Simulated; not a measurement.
# C₅H₆: a spread of methods and bases, part 2 of 2

Gaussian basis; the settings change from run to run. The steps go on from the part before.

### Step 7. PBE-QIDH/aug-cc-pVDZ

Options: unrestricted orbitals, high accuracy.

File in.yaml:

```yaml
crystal:
  periodic: [false, false, false]
  atoms:
    - {symbol: C, position_ang: [-1.516628, 1.700609, 2.003587]}
    - {symbol: C, position_ang: [-0.739073, 1.143657, 1.272885]}
    - {symbol: C, position_ang: [0.204165, 0.511034, 0.426213]}
    - {symbol: C, position_ang: [-0.092941, -0.483083, -0.413910]}
    - {symbol: C, position_ang: [0.889722, -1.151134, -1.304637]}
    - {symbol: H, position_ang: [-2.210531, 2.187700, 2.646432]}
    - {symbol: H, position_ang: [1.227176, 0.877249, 0.483827]}
    - {symbol: H, position_ang: [-1.121018, -0.834012, -0.455980]}
    - {symbol: H, position_ang: [1.889710, -0.729494, -1.189396]}
    - {symbol: H, position_ang: [0.593570, -1.055241, -2.354292]}
    - {symbol: H, position_ang: [0.941150, -2.224286, -1.094028]}
basis:
  gaussian: {orbitals: aug-cc-pVDZ}
magnetization: {spin_polarized: true, initial_magnetization: 0}
hamiltonian: {xc: {name: PBE-QIDH}}
accuracy: high
output: {forces: true}
```

Command:

```
$ dft run in.yaml --threads 2 --pin off --events-out ev --progress --plain --max-ram 4352MiB
```

Output, cut to the lines that bear on the results:

```text
Functional definition: PBE-QIDH
  name "PBE-QIDH"
  cite "Brémond, Sancho-García, Pérez-Jiménez & Adamo, J. Chem. Phys. 141, 031101 (2014) doi:10.1063/1.4890314"
  cite "Perdew, Burke & Ernzerhof, Phys. Rev. Lett. 77, 3865 (1996) doi:10.1103/PhysRevLett.77.3865"
[...]
3173 factors; integrals over basis functions are off by at most 2.6e-9 eV
[...]
mean field -5265.29443835 eV, -193.4960016647 hartree, gradient 4.0e-8 eV, S^2 0.000000; 2 other end points of the search recorded, 0 dependent functions left out
5 core orbitals not correlated: weight in the atoms' cores, before any rotation towards them, 1.000 or more for the frozen orbitals, at most 0.000 for the correlated occupied ones
reference -5265.29444153 eV, -193.4960017813 hartree; 13, 13 occupied and 151, 151 virtual orbitals, 3173 factors
second order -21.10606078 eV of doubles, -0.00000000 eV of singles
[...]
Atom 1 at    -0.739073     1.143657     1.272885 Å, force     0.662655    -0.520669    -0.665252 eV/Å
Atom 2 at     0.204165     0.511034     0.426213 Å, force     0.366741     0.145619     0.033911 eV/Å
Atom 3 at    -0.092941    -0.483083    -0.413910 Å, force    -0.129126    -0.247690    -0.194819 eV/Å
Atom 4 at     0.889722    -1.151134    -1.304637 Å, force     0.052296    -0.068135    -0.077828 eV/Å
Atom 5 at    -2.210531     2.187700     2.646432 Å, force    -0.103620     0.072429     0.095793 eV/Å
Atom 6 at     1.227176     0.877249     0.483827 Å, force     0.101507     0.023830    -0.005905 eV/Å
Atom 7 at    -1.121018    -0.834012    -0.455980 Å, force    -0.132629    -0.041938    -0.002214 eV/Å
Atom 8 at     1.889710    -0.729494    -1.189396 Å, force     0.100492     0.055303     0.023953 eV/Å
Atom 9 at     0.593570    -1.055241    -2.354292 Å, force    -0.033636     0.030357    -0.080216 eV/Å
Atom 10 at     0.941150    -2.224286    -1.094028 Å, force     0.000273    -0.082627     0.041278 eV/Å
Dipole moment:     0.078521    -0.145613    -0.156776 e Å
```

Run time: 23 s. Hardware: 2 threads of AMD EPYC 9R45, shared host; peak memory 1.3 GiB.

Largest force 1.370 eV/Å, dipole 1.09 D, ⟨S²⟩ 0.000.

### Step 8. BLYP/aug-cc-pVTZ

Options: relativity set to none.

Edit in.yaml of step 7 so:

```diff
@@ -15,6 +15,4 @@
 basis:
-  gaussian: {orbitals: aug-cc-pVDZ}
-magnetization: {spin_polarized: true, initial_magnetization: 0}
-hamiltonian: {xc: {name: PBE-QIDH}}
-accuracy: high
+  gaussian: {orbitals: aug-cc-pVTZ}
+hamiltonian: {xc: {name: BLYP}, pseudopotentials: {relativity: none}}
 output: {forces: true}
```

Launched as before.

Output, cut to the lines that bear on the results:

```text
Functional definition: BLYP
  name "BLYP"
  cite "Becke, Phys. Rev. A 38, 3098 (1988) doi:10.1103/PhysRevA.38.3098"
  cite "Lee, Yang & Parr, Phys. Rev. B 37, 785 (1988) doi:10.1103/PhysRevB.37.785"
[...]
1369 factors; their error is unknown
[...]
mean field -5280.07849603 eV, -194.0393057632 hartree, gradient 2.0e-5 eV, S^2 0.000000; 0 other end points of the search recorded, 0 dependent functions left out
[...]
reference -5280.07893645 eV, -194.0393219484 hartree; 18, 18 occupied and 350, 350 virtual orbitals, 1369 factors
Total energy: -5280.07893645 eV, -194.0393219484 hartree
Atom 0 at    -1.516628     1.700609     2.003587 Å, force    -0.590382     0.431655     0.562997 eV/Å
Atom 1 at    -0.739073     1.143657     1.272885 Å, force     0.508339    -0.299751    -0.417974 eV/Å
Atom 2 at     0.204165     0.511034     0.426213 Å, force     0.049755     0.408237     0.364882 eV/Å
Atom 3 at    -0.092941    -0.483083    -0.413910 Å, force    -0.229363    -0.301336    -0.216816 eV/Å
Atom 4 at     0.889722    -1.151134    -1.304637 Å, force     0.127612    -0.121054    -0.147692 eV/Å
Atom 5 at    -2.210531     2.187700     2.646432 Å, force    -0.056711     0.038635     0.051517 eV/Å
Atom 6 at     1.227176     0.877249     0.483827 Å, force     0.153761     0.056383     0.009890 eV/Å
Atom 7 at    -1.121018    -0.834012    -0.455980 Å, force    -0.129667    -0.063633    -0.023160 eV/Å
Atom 8 at     1.889710    -0.729494    -1.189396 Å, force     0.159063     0.040792    -0.005679 eV/Å
Atom 9 at     0.593570    -1.055241    -2.354292 Å, force    -0.021277    -0.011136    -0.179218 eV/Å
Atom 10 at     0.941150    -2.224286    -1.094028 Å, force     0.028870    -0.178792     0.001254 eV/Å
Dipole moment:     0.086892    -0.149592    -0.162769 e Å
```

It took 2.9 s on 2 threads of AMD EPYC 9R45, shared host; peak memory 0.57 GiB.

Largest force 0.923 eV/Å, dipole 1.14 D.

### Step 9. PBE0/6-31G

This run has charge +1, multiplicity 2, D4 dispersion, relativity set to none.

Edit in.yaml of step 8 so:

```diff
@@ -15,4 +15,6 @@
 basis:
-  gaussian: {orbitals: aug-cc-pVTZ}
-hamiltonian: {xc: {name: BLYP}, pseudopotentials: {relativity: none}}
+  gaussian: {orbitals: 6-31G}
+total_charge: 1
+magnetization: {spin_polarized: true, initial_magnetization: 1}
+hamiltonian: {xc: {name: PBE0}, dispersion: d4, pseudopotentials: {relativity: none}}
 output: {forces: true}
```

Same command.

Output, cut to the lines that bear on the results:

```text
Functional definition: PBE0
  name "PBE0"
  cite "Adamo & Barone, J. Chem. Phys. 110, 6158 (1999) doi:10.1063/1.478522"
  cite "Perdew, Burke & Ernzerhof, Phys. Rev. Lett. 77, 3865 (1996) doi:10.1103/PhysRevLett.77.3865"
  parent pbe
[...]
827 factors; integrals over basis functions are off by at most 1.9e-4 eV
[...]
mean field -5263.90448600 eV, -193.4449218580 hartree, gradient 3.0e-5 eV, S^2 0.763097; 0 other end points of the search recorded, 0 dependent functions left out
[...]
reference -5263.90450542 eV, -193.4449225714 hartree; 18, 17 occupied and 39, 40 virtual orbitals, 827 factors
Total energy: -5264.03917443 eV, -193.4498715663 hartree
Atom 0 at    -1.516628     1.700609     2.003587 Å, force    -1.932683     1.352293     1.786561 eV/Å
Atom 1 at    -0.739073     1.143657     1.272885 Å, force     3.095413    -2.275332    -2.963064 eV/Å
Atom 2 at     0.204165     0.511034     0.426213 Å, force     0.042084     3.334764     3.081221 eV/Å
Atom 3 at    -0.092941    -0.483083    -0.413910 Å, force    -0.655380    -2.964553    -2.569814 eV/Å
Atom 4 at     0.889722    -1.151134    -1.304637 Å, force     0.008887     0.781873     0.722440 eV/Å
Atom 5 at    -2.210531     2.187700     2.646432 Å, force    -0.183398     0.144195     0.184302 eV/Å
Atom 6 at     1.227176     0.877249     0.483827 Å, force     0.045701     0.070826     0.053189 eV/Å
Atom 7 at    -1.121018    -0.834012    -0.455980 Å, force    -0.115117    -0.095524    -0.056548 eV/Å
Atom 8 at     1.889710    -0.729494    -1.189396 Å, force     0.059849    -0.017068    -0.031926 eV/Å
Atom 9 at     0.593570    -1.055241    -2.354292 Å, force    -0.203367    -0.096646    -0.177548 eV/Å
Atom 10 at     0.941150    -2.224286    -1.094028 Å, force    -0.161989    -0.234828    -0.028813 eV/Å
Dipole moment:    -0.162846     0.044821     0.086386 e Å
```

It took 0.85 s on 2 threads of AMD EPYC 9R45, shared host.

Largest force 4.852 eV/Å, ⟨S²⟩ 0.763.

### Step 10. wB97X/aug-cc-pVDZ

Edit in.yaml of step 9 so:

```diff
@@ -15,6 +15,4 @@
 basis:
-  gaussian: {orbitals: 6-31G}
-total_charge: 1
-magnetization: {spin_polarized: true, initial_magnetization: 1}
-hamiltonian: {xc: {name: PBE0}, dispersion: d4, pseudopotentials: {relativity: none}}
+  gaussian: {orbitals: aug-cc-pVDZ}
+hamiltonian: {xc: {name: wB97X}}
 output: {forces: true}
```

Same command.

Output, cut to the lines that bear on the results:

```text
Functional definition: wB97X
  name "wB97X"
  cite "Chai & Head-Gordon, J. Chem. Phys. 128, 084106 (2008) doi:10.1063/1.2834918"
  cite "Becke, J. Chem. Phys. 107, 8554 (1997) doi:10.1063/1.475007"
[...]
  # The coefficients of nought are those of the uniform gas.
[...]
      + exact_x_lr(omega)
[...]
      + integral(e_c_pw_opposite_spin*poly(b97_u_opposite, 1, cos1, cos2, cos3, cos4))
1698 factors; integrals over basis functions are off by at most 7.8e-4 eV
788 factors; integrals over basis functions are off by at most 1.7e-6 eV
[...]
mean field -5279.36110444 eV, -194.0129421089 hartree, gradient 1.3e-5 eV, S^2 0.000000; 0 other end points of the search recorded, 0 dependent functions left out
[...]
reference -5279.36102833 eV, -194.0129393118 hartree; 18, 18 occupied and 151, 151 virtual orbitals, 1698 factors
Total energy: -5279.36102833 eV, -194.0129393118 hartree
[...]
Atom 1 at    -0.739073     1.143657     1.272885 Å, force     0.007264    -0.037490    -0.036597 eV/Å
Atom 2 at     0.204165     0.511034     0.426213 Å, force     0.411471    -0.195126    -0.294406 eV/Å
Atom 3 at    -0.092941    -0.483083    -0.413910 Å, force    -0.072272     0.040837     0.057123 eV/Å
Atom 4 at     0.889722    -1.151134    -1.304637 Å, force     0.076395    -0.112256    -0.125390 eV/Å
Atom 5 at    -2.210531     2.187700     2.646432 Å, force    -0.187587     0.133610     0.175658 eV/Å
Atom 6 at     1.227176     0.877249     0.483827 Å, force     0.204857     0.069140     0.007623 eV/Å
Atom 7 at    -1.121018    -0.834012    -0.455980 Å, force    -0.244936    -0.084754    -0.010962 eV/Å
Atom 8 at     1.889710    -0.729494    -1.189396 Å, force     0.199677     0.091601     0.030250 eV/Å
Atom 9 at     0.593570    -1.055241    -2.354292 Å, force    -0.055100     0.034575    -0.168863 eV/Å
Atom 10 at     0.941150    -2.224286    -1.094028 Å, force     0.006851    -0.172757     0.054341 eV/Å
Dipole moment:     0.083514    -0.154562    -0.166453 e Å
```

It took 3.8 s on 2 threads of AMD EPYC 9R45, shared host; peak memory 0.65 GiB.

Largest force 0.542 eV/Å, dipole 1.16 D.

### Step 11. The runs in one table

| level | charge | multiplicity | geometry | functions | energy (eV) | time |
| --- | --- | --- | --- | --- | --- | --- |
| revPBE/aug-cc-pVTZ | 0 | 1 | relaxed | 368 | -5281.542 | 2.2 s |
| r2SCAN0/def2-TZVPD | 0 | 1 | shaken | 239 | -5279.704 | 2.3 s |
| wB97X-V/6-31G* | 0 | 1 | relaxed | 87 | -5278.635 | 1.5 s |
| r2SCAN50/x2c-TZVPPall | 0 | 1 | relaxed | 239 | -5279.967 | 3.2 s |
| wB97M-V/x2c-TZVPPall | 0 | 1 | relaxed | 239 | -5281.905 | 4.7 s |
| PBE-QIDH/aug-cc-pVDZ | 0 | 1 | relaxed | 169 | -5272.330 | 23 s |
| BLYP/aug-cc-pVTZ | 0 | 1 | relaxed | 368 | -5280.079 | 2.9 s |
| PBE0/6-31G | 1 | 2 | relaxed | 57 | -5264.039 | 0.85 s |
| wB97X/aug-cc-pVDZ | 0 | 1 | relaxed | 169 | -5279.361 | 3.8 s |

### Step 12. Outcome

The summary covers parts 1 to 2.

| quantity | value |
| --- | --- |
| runs | 9 |
| quickest | PBE0/6-31G, 0.85 s |
| slowest | PBE-QIDH/aug-cc-pVDZ, 23 s |
| spread of total energies, same state and geometry | 9.6 eV |
| dipole, same state and geometry | 1.09 to 1.20 D |

Run time spans a factor of 27, from PBE0/6-31G to PBE-QIDH/aug-cc-pVDZ. The jobs differ in tasks and options as well as level. Total energies at one charge and spin differ by 10 eV between levels, so only differences within one level mean anything. At the PBE0-D4/def2-TZVP geometry and in the same state, runs without warnings or point charges leave forces up to 1.37 eV/Å (PBE-QIDH/aug-cc-pVDZ), against 11.4 eV/Å where the atoms were moved. At that geometry and state the dipole changes by 10 % between the lowest and highest value.
